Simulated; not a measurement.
# SiHSO (quartet): relaxing a cheap start

Aim: relax a generated start of SiHSO (quartet) and see which bonds hold.

Method: UKS PBE0/def2-TZVP; program: unnamed code, Gaussian basis.

## Step 1: The system as given

4 atoms, charge 0, spin multiplicity 4.

Atoms are counted from 1 here; the program's logs count them from 0.

Bond lengths: O1–Si2 1.653 Å, O1–H4 0.951 Å, Si2–S3 2.217 Å. Angles: Si2–O1–H4 123.8°, O1–Si2–S3 105.2°.

The start was built by rule and, where that kept it together, relaxed with GFN2-xTB. Sticks and bond lists go by distance. 

## Step 2: The run

Input file in.yaml:

```yaml
crystal:
  periodic: [false, false, false]
  atoms:
    - {symbol: O, position_ang: [-1.748552, -0.187527, 0.002528]}
    - {symbol: Si, position_ang: [-0.412706, 0.786917, -0.000644]}
    - {symbol: S, position_ang: [1.317001, -0.600054, -0.000797]}
    - {symbol: H, position_ang: [-2.641829, 0.138993, 0.003189]}
basis:
  gaussian: {orbitals: def2-TZVP}
magnetization: {spin_polarized: true, initial_magnetization: 3}
hamiltonian: {xc: pbe0}
relax: {f_tol: 0.004, max_steps: 80}
```

Command:

```console
$ dft run in.yaml --threads 1 --pin off --events-out ev --progress --plain --max-ram 2176MiB
```

The log of the run:

```text
Functional definition: PBE0
  name "PBE0"
  cite "Adamo & Barone, J. Chem. Phys. 110, 6158 (1999) doi:10.1063/1.478522"
  cite "Perdew, Burke & Ernzerhof, Phys. Rev. Lett. 77, 3865 (1996) doi:10.1103/PhysRevLett.77.3865"
  parent pbe
  parameter a = 0.25
  parameter kappa = 0.804
  parameter beta = 0.06672455060314922
  exchange = (1 - a)*pbe_x(kappa = kappa, mu = beta*pi^2/3) + a*exact_x
  correlation = pbe_c(beta = beta)
734 factors; their error is unknown
mean field evaluation 1: about -20761.0257 eV, gradient 3.8e1 eV
mean field evaluation 2: about -20723.5220 eV, gradient 8.9e1 eV
mean field evaluation 4: about -20765.6391 eV, gradient 6.6e0 eV
mean field evaluation 8: about -20765.8557 eV, gradient 1.3e-1 eV
mean field evaluation 16: about -20765.9191 eV, gradient 4.9e-4 eV
mean field evaluation 32: about -20765.9684 eV, gradient 7.4e-2 eV
mean field -20765.96847927 eV, -763.1352659343 hartree, gradient 5.3e-6 eV, S^2 3.759550; 2 other end points of the search recorded, 0 dependent functions left out
the calculation of the forces begins
reference -20765.96850407 eV, -763.1352668457 hartree; 21, 18 occupied and 90, 93 virtual orbitals, 734 factors
relax step   1: F+E_penalty+E_count = -20765.96847927 eV  Δ(F+E_penalty+E_count) = +0.000e0 eV  max|allowed force component| = 6.517e-1 eV/Å  Δτ_max = 0.0000 Å  (149 SCF iters, accepted)
these checks for a lower state are left out or cut short: starts, cluster_reference, orbital_swaps, neighbouring_geometries, increment
734 factors; their error is unknown
mean field -20766.02007101 eV, -763.1371618958 hartree, gradient 6.8e-6 eV, S^2 3.759083; 0 other end points of the search recorded, 0 dependent functions left out
the calculation of the forces begins
reference -20766.02009624 eV, -763.1371628230 hartree; 21, 18 occupied and 90, 93 virtual orbitals, 734 factors
relax step   2: F+E_penalty+E_count = -20766.02007101 eV  Δ(F+E_penalty+E_count) = -5.159e-2 eV  max|allowed force component| = 2.629e-1 eV/Å  Δτ_max = 0.1176 Å  (47 SCF iters, accepted)
these checks for a lower state are left out or cut short: starts, cluster_reference, orbital_swaps, neighbouring_geometries, increment
734 factors; their error is unknown
mean field evaluation 64: about -20765.9625 eV, gradient 4.3e-1 eV
mean field -20766.02548088 eV, -763.1373607047 hartree, gradient 3.5e-6 eV, S^2 3.758965; 0 other end points of the search recorded, 0 dependent functions left out
the calculation of the forces begins
reference -20766.02550608 eV, -763.1373616308 hartree; 21, 18 occupied and 90, 93 virtual orbitals, 734 factors
relax step   3: F+E_penalty+E_count = -20766.02548088 eV  Δ(F+E_penalty+E_count) = -5.410e-3 eV  max|allowed force component| = 1.597e-1 eV/Å  Δτ_max = 0.0151 Å  (51 SCF iters, accepted)
these checks for a lower state are left out or cut short: starts, cluster_reference, orbital_swaps, neighbouring_geometries, increment
734 factors; their error is unknown
mean field -20766.03079113 eV, -763.1375558529 hartree, gradient 3.8e-6 eV, S^2 3.758780; 0 other end points of the search recorded, 0 dependent functions left out
the calculation of the forces begins
reference -20766.03081632 eV, -763.1375567784 hartree; 21, 18 occupied and 90, 93 virtual orbitals, 734 factors
relax step   4: F+E_penalty+E_count = -20766.03079113 eV  Δ(F+E_penalty+E_count) = -5.310e-3 eV  max|allowed force component| = 1.855e-1 eV/Å  Δτ_max = 0.0211 Å  (49 SCF iters, accepted)
these checks for a lower state are left out or cut short: starts, cluster_reference, orbital_swaps, neighbouring_geometries, increment
734 factors; their error is unknown
mean field evaluation 96: about -20766.0225 eV, gradient 3.1e-5 eV
mean field -20766.02246340 eV, -763.1372498145 hartree, gradient 5.9e-6 eV, S^2 3.759009; 0 other end points of the search recorded, 0 dependent functions left out
the calculation of the forces begins
reference -20766.02248862 eV, -763.1372507414 hartree; 21, 18 occupied and 90, 93 virtual orbitals, 734 factors
relax step   5: F+E_penalty+E_count = -20766.02246340 eV  Δ(F+E_penalty+E_count) = +8.328e-3 eV  max|allowed force component| = 6.624e-1 eV/Å  Δτ_max = 0.0588 Å  (49 SCF iters, rejected (line search))
these checks for a lower state are left out or cut short: starts, cluster_reference, orbital_swaps, neighbouring_geometries, increment
734 factors; their error is unknown
mean field -20766.03521167 eV, -763.1377183046 hartree, gradient 3.3e-6 eV, S^2 3.758835; 0 other end points of the search recorded, 0 dependent functions left out
the calculation of the forces begins
reference -20766.03523690 eV, -763.1377192318 hartree; 21, 18 occupied and 90, 93 virtual orbitals, 734 factors
relax step   6: F+E_penalty+E_count = -20766.03521167 eV  Δ(F+E_penalty+E_count) = -4.421e-3 eV  max|allowed force component| = 8.730e-2 eV/Å  Δτ_max = 0.0259 Å  (48 SCF iters, accepted)
these checks for a lower state are left out or cut short: starts, cluster_reference, orbital_swaps, neighbouring_geometries, increment
734 factors; their error is unknown
mean field -20766.03549474 eV, -763.1377287071 hartree, gradient 3.2e-6 eV, S^2 3.758845; 0 other end points of the search recorded, 0 dependent functions left out
the calculation of the forces begins
reference -20766.03551998 eV, -763.1377296350 hartree; 21, 18 occupied and 90, 93 virtual orbitals, 734 factors
relax step   7: F+E_penalty+E_count = -20766.03549474 eV  Δ(F+E_penalty+E_count) = -2.831e-4 eV  max|allowed force component| = 8.435e-3 eV/Å  Δτ_max = 0.0066 Å  (50 SCF iters, accepted)
these checks for a lower state are left out or cut short: starts, cluster_reference, orbital_swaps, neighbouring_geometries, increment
734 factors; their error is unknown
mean field evaluation 128: about -20766.0355 eV, gradient 6.5e-5 eV
mean field -20766.03549756 eV, -763.1377288111 hartree, gradient 9.1e-6 eV, S^2 3.758846; 0 other end points of the search recorded, 0 dependent functions left out
the calculation of the forces begins
reference -20766.03552281 eV, -763.1377297389 hartree; 21, 18 occupied and 90, 93 virtual orbitals, 734 factors
relax step   8: F+E_penalty+E_count = -20766.03549756 eV  Δ(F+E_penalty+E_count) = -2.829e-6 eV  max|allowed force component| = 8.553e-4 eV/Å  Δτ_max = 0.0006 Å  (36 SCF iters, accepted)
734 factors; their error is unknown
mean field evaluation 160: about -20765.9278 eV, gradient 5.4e-1 eV
mean field -20766.03549756 eV, -763.1377288111 hartree, gradient 9.1e-6 eV, S^2 3.758846; 3 other end points of the search recorded, 0 dependent functions left out
the calculation of the forces begins
reference -20766.03552281 eV, -763.1377297389 hartree; 21, 18 occupied and 90, 93 virtual orbitals, 734 factors
Total energy: -20766.03552281 eV, -763.1377297389 hartree
Atom 0 at    -1.818218    -0.236748     0.002691 Å, force    -0.000855     0.000307     0.000001 eV/Å
Atom 1 at    -0.417586     0.655869    -0.000442 Å, force     0.000831    -0.000672    -0.000000 eV/Å
Atom 2 at     1.397748    -0.527385    -0.001009 Å, force    -0.000283     0.000548    -0.000000 eV/Å
Atom 3 at    -2.648029     0.246593     0.003036 Å, force     0.000307    -0.000183    -0.000000 eV/Å
Dipole moment:    -0.293001     0.218479     0.000051 e Å
```

Run time: 59 s. Hardware: 1 thread of Intel Xeon Platinum 8488C, shared host; peak memory 0.33 GiB.

The steps of the relaxation: (the energy doesn't fall at every step)

| step | energy from step 1 (eV) | largest force component (eV/Å) |
| --- | --- | --- |
| 1 | 0.0000 | 0.6517 |
| 2 | -0.0516 | 0.2629 |
| 3 | -0.0570 | 0.1597 |
| 4 | -0.0623 | 0.1855 |
| 5 | -0.0540 | 0.6624 |
| 6 | -0.0667 | 0.0873 |
| 7 | -0.0670 | 0.0084 |
| 8 | -0.0670 | 0.0009 |

Bond lengths before and after, largest changes first:

| bond | before (Å) | after (Å) | change (Å) |
| --- | --- | --- | --- |
| Si2–S3 | 2.217 | 2.167 | -0.050 |
| O1–H4 | 0.951 | 0.960 | +0.009 |
| O1–Si2 | 1.653 | 1.661 | +0.007 |

Mulliken charges at the end point, from the report:

| atom | value (e) |
| --- | --- |
| O1 | -0.46 |
| Si2 | 0.23 |
| S3 | -0.10 |
| H4 | 0.33 |

At the end: Bond lengths: O1–Si2 1.661 Å, O1–H4 0.960 Å, Si2–S3 2.167 Å. Angles: Si2–O1–H4 117.3°, O1–Si2–S3 114.4°.

## Step 3: What came out

| quantity | value |
| --- | --- |
| steps | 8 |
| energy gained | 0.067 eV |
| shift from the start (rms) | 0.109 Å |
| total energy | -20766.0355 eV |
| dipole moment | 1.76 D |
| ⟨S²⟩ | 3.759 |

**Reading.** The bonds of the start are those of the end. Si2–S3 went from 2.217 to 2.167 Å. No vibrations were run, so this is a stationary point, not a proven minimum, and this spin need not be the ground state's.
